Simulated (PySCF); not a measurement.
# PBE/STO-3G run of H2O2 (hydrogen peroxide)

What is the energy change on altering one bond length of H2O2 (hydrogen peroxide) at PBE/STO-3G? The job is set up through a Python script.

Program for the calculation: PySCF 2.14.0.

8 further runs of the same task are left out: 8 set aside as unsound or not needed.

**What is known from experiment.**

Hydrogen peroxide is a twisted chain in which a single O–O bond joins two hydroxyl groups turned out of a common plane. In the gas the O–O bond is 1.4518 ± 0.0006 Å long and the O–H bond 0.962 ± 0.001 Å, with an H–O–O angle of 100.0 ± 0.1° and a dihedral angle of 113.7 ± 0.2° [2]. These are equilibrium parameters, fitted to the rotational constants of HOOH, HOOD and DOOD after coupled-cluster corrections for vibration [2]. They can be compared directly with a computed minimum, though they are not wholly independent of theory.

The measured rotational constants describe the vibrating molecule. For the ground state of HOOH, A, B and C are 301730.35, 26168.41 and 25158.11 MHz, and for DOOD 165084.51, 23328.73 and 22018.50 MHz, all quoted from earlier work [2]. Vibrational averaging places them below the constants of the static equilibrium structure, so a calculation at the minimum should give larger ones.

The two hydroxyl groups can also tunnel through the trans barrier between mirror-image forms, which splits the ground state. In HOOD, studied by submillimetre and far-infrared spectroscopy in a flowing gas of mixed isotopologues at room temperature, the splitting is 173461.54 ± 0.02 MHz [2], or roughly 6 cm⁻¹. The fit includes interaction between the two sublevels and gives each its own constants: A, B and C are 212836.71, 24848.38 and 23397.99 MHz in the lower, and 212665.34, 24812.97 and 23447.92 MHz in the upper, with fit uncertainties below 0.1 MHz [2]. A static calculation has no such splitting; it appears only when the torsional motion is solved on the potential. It also depends strongly on isotope, and in HOOH is roughly twice as large.

The infrared bands belong to H₂O₂ in ices and are doubtful as frequencies of the free molecule. After electron-irradiated water ice had been warmed to 170 K and most of the water had sublimed, the residue showed the asymmetric bend at 1389 cm⁻¹, the symmetric bend at 1454 cm⁻¹ and their combination at 2848 cm⁻¹ [3]. In the crystalline water ice at 12 K the combination band lay at 2851 ± 2 cm⁻¹ and was about 45 cm⁻¹ wide [3]. Hydrogen bonding stiffens the bends, the asymmetric one most, and so puts them well above their gas-phase positions. H₂¹⁸O₂, formed at 10 K in an ice grown from acetylene, ¹⁸O₂ and hydrogen atoms, absorbed at 832 and 1384 cm⁻¹ in reflection–absorption spectra [1]; the lower band is probably the O–O stretch.

Sources

[1] "Formation of complex molecules in translucent clouds: Acetaldehyde, vinyl alcohol, ketene, and ethanol via nonenergetic processing of C2H2 ice" (2020, arXiv:2002.06971)
[2] "Accidental Interaction in the Torsional Spectrum of Singly Deuterated Hydrogen Peroxide HOOD" (2021, arXiv:2105.09186)
[3] "Formation of Hydrogen, Oxygen, and Hydrogen Peroxide in Electron Irradiated Crystalline Water Ice" (2005, arXiv:astro-ph/0511548)

The runs below aren't set against these values.

## (1) The system as given

H2O2 has 4 atoms, charge 0, and is taken as a singlet. As SMILES, `OO`. The coordinates come from a PBE0-D4/def2-TZVP relaxation.

Bond lengths: O1–O2 1.426 Å, O1–H3 0.965 Å, O2–H4 0.965 Å. Angles: O1–O2–H4 101.1°, O2–O1–H3 101.1°.

## (2) The energy at PBE/STO-3G

calc.py reads:

```python
from pyscf import gto, dft

mol = gto.Mole()
mol.atom = 'O -0.486800 -0.581100 0.030600; O 0.048300 0.728400 0.206900; H 0.186400 -1.117000 0.467400; H 0.252100 0.969800 -0.704900'
mol.basis = 'sto-3g'
mol.max_memory = 1860
mol.verbose = 4
mol.spin = 0
mol.build()

myscf = dft.RKS(mol)
myscf.xc = 'pbe'
myscf.grids.level = 5
myscf.conv_tol = 1e-10
myscf.kernel()
if not myscf.converged:
    myscf = myscf.newton().run(myscf.mo_coeff, myscf.mo_occ)

e_final = myscf.e_tot
print(f'total energy: {e_final:.8f} hartree')
```

The run is started by

```
$ OMP_NUM_THREADS=1 python calc.py
```

The log of the run:

```text
PySCF version 2.14.0

[INPUT] num. atoms = 4
[INPUT] num. electrons = 18
[INPUT] charge = 0
[INPUT] spin (= nelec alpha-beta = 2S) = 0
[INPUT] symmetry False subgroup None
[INPUT] Mole.unit = angstrom
[INPUT] Symbol           X                Y                Z      unit          X                Y                Z       unit  Magmom
[INPUT]  1 O     -0.486800000000  -0.581100000000   0.030600000000 AA   -0.919918677438  -1.098119850985   0.057825619412 Bohr   0.0
[INPUT]  2 O      0.048300000000   0.728400000000   0.206900000000 AA    0.091273771816   1.376476509133   0.390984335173 Bohr   0.0
[INPUT]  3 H      0.186400000000  -1.117000000000   0.467400000000 AA    0.352244949619  -2.110824081139   0.883257990622 Bohr   0.0
[INPUT]  4 H      0.252100000000   0.969800000000  -0.704900000000 AA    0.476399956003   1.832656395603  -1.332067945206 Bohr   0.0

nuclear repulsion = 37.2831187913281
number of shells = 8
number of NR pGTOs = 36
number of NR cGTOs = 12
basis = sto-3g
ecp = {}

******** <class 'pyscf.dft.rks.RKS'> ********
method = RKS
initial guess = minao
damping factor = 0
level_shift factor = 0
DIIS = <class 'pyscf.scf.diis.CDIIS'>
diis_start_cycle = 1
diis_space = 8
diis_damp = 0
SCF conv_tol = 1e-10
SCF conv_tol_grad = None
SCF max_cycles = 50
direct_scf = True
direct_scf_tol = 1e-13
XC library pyscf.dft.libxc version 7.0.0
    S. Lehtola, C. Steigemann, M. J.T. Oliveira, and M. A.L. Marques.,  SoftwareX 7, 1–5 (2018)
XC functionals = pbe
    J. P. Perdew, K. Burke, and M. Ernzerhof.,  Phys. Rev. Lett. 77, 3865 (1996)
    J. P. Perdew, K. Burke, and M. Ernzerhof.,  Phys. Rev. Lett. 78, 1396 (1997)
    J. P. Perdew, K. Burke, and M. Ernzerhof.,  Phys. Rev. Lett. 77, 3865 (1996)
    J. P. Perdew, K. Burke, and M. Ernzerhof.,  Phys. Rev. Lett. 78, 1396 (1997)
radial grids:
    Treutler-Ahlrichs [JCP 102, 346 (1995); DOI:10.1063/1.469408] (M4) radial grids

becke partition: Becke, JCP 88, 2547 (1988); DOI:10.1063/1.454033
pruning grids: <function nwchem_prune>
grids dens level: 5
symmetrized grids: False
atomic radii adjust function: <function treutler_atomic_radii_adjust>
small_rho_cutoff = 0
Set gradient conv threshold to 1e-05
Initial guess from minao.
tot grids = 133040
init E= -149.496491055105
  HOMO = -0.263205578047881  LUMO = 0.0155087120695918  gap/eV = 7.58420
cycle= 1 E= -149.236290443804  delta_E= 0.26  |g|= 0.326  |ddm|= 2.42
  HOMO = 0.022087668632144  LUMO = 0.253691304761054  gap/eV = 6.30226
cycle= 2 E= -149.255874990324  delta_E= -0.0196  |g|= 0.262  |ddm|= 1.12
  HOMO = -0.0544430208023688  LUMO = 0.171313744587817  gap/eV = 6.14315
cycle= 3 E= -149.283629809521  delta_E= -0.0278  |g|= 0.0152  |ddm|= 0.502
  HOMO = -0.0526165772113457  LUMO = 0.174723436894909  gap/eV = 6.18624
cycle= 4 E= -149.283730167775  delta_E= -0.0001  |g|= 0.00103  |ddm|= 0.033
  HOMO = -0.0527380381285312  LUMO = 0.174504936424754  gap/eV = 6.18360
cycle= 5 E= -149.283730755676  delta_E= -5.88e-07  |g|= 8.66e-05  |ddm|= 0.00322
  HOMO = -0.052744988378563  LUMO = 0.174485634583066  gap/eV = 6.18326
cycle= 6 E= -149.283730762795  delta_E= -7.12e-09  |g|= 1.4e-05  |ddm|= 0.000414
  HOMO = -0.0527455482285989  LUMO = 0.174485203581892  gap/eV = 6.18326
cycle= 7 E= -149.283730762822  delta_E= -2.74e-11  |g|= 1.4e-05  |ddm|= 4.17e-05
  HOMO = -0.0527456573907404  LUMO = 0.174485139357857  gap/eV = 6.18326
cycle= 8 E= -149.283730762885  delta_E= -6.28e-11  |g|= 3.29e-07  |ddm|= 1.81e-05
  HOMO = -0.0527456621455537  LUMO = 0.174485135905083  gap/eV = 6.18326
Extra cycle  E= -149.283730762885  delta_E= 5.68e-14  |g|= 3.99e-07  |ddm|= 1.99e-06
converged SCF energy = -149.283730762885
total energy: -149.28373076 hartree
```

Run time: 1.4 s. Hardware: 1 thread of Arm Neoverse V2, shared host; peak memory 0.17 GiB.

## (3) The distorted shape at the same level

run.py reads:

```python
from pyscf import gto, dft

system = gto.Mole()
system.atom = '''
O   -0.588706  -0.701807   0.486527
O   -0.053606   0.607693   0.662827
H    0.084494  -1.237707   0.923327
H    0.252100   0.969800  -0.704900
'''
system.max_memory = 1860
system.spin = 0
system.basis = 'sto-3g'
system.verbose = 3
system.build()

mf = dft.RKS(system)
mf.xc = 'pbe'
mf.conv_tol = 1e-10
mf.grids.level = 5
mf.kernel()
if not mf.converged:
    mf = mf.newton().run(mf.mo_coeff, mf.mo_occ)

e_tot = mf.e_tot
print('Final energy', e_tot)
```

The run is started by

```
$ OMP_NUM_THREADS=1 python run.py
```

The log of the run:

```text
converged SCF energy = -149.238353515244
Final energy -149.23835351524434
```

Wall time 1.6 s (1 thread of Arm Neoverse V2, shared host); peak memory 0.17 GiB.

## (4) Summary of results

Level: PBE/STO-3G.

| quantity | value |
| --- | --- |
| first shape: total energy | -149.28373 Eh |
| first shape: dipole moment | 1.47 D |
| first shape: HOMO energy | -1.44 eV |
| first shape: LUMO energy | 4.75 eV |
| first shape: HOMO–LUMO gap | 6.18 eV |
| distorted shape: total energy | -149.23835 Eh |
| distorted shape: dipole moment | 1.32 D |
| distorted shape: HOMO energy | -1.74 eV |
| distorted shape: LUMO energy | 1.45 eV |
| distorted shape: HOMO–LUMO gap | 3.19 eV |
| energy change with the O2–H4 bond stretched from 0.965 to 1.447 Å | 1.235 eV |

One bond (distorted shape) is far stretched, which a spin-restricted single reference describes badly; a broken-symmetry solution may lie lower. With the O2–H4 bond stretched from 0.965 to 1.447 Å the energy rises by 1.23 eV (119 kJ/mol). The first shape isn't relaxed at this level, so the change isn't measured from a minimum. A restricted reference can't describe the breaking bond well at this length. The minimal basis adds a large error of its own. Mulliken charges (first shape) run from -0.20 on O1 to +0.20 on H3.
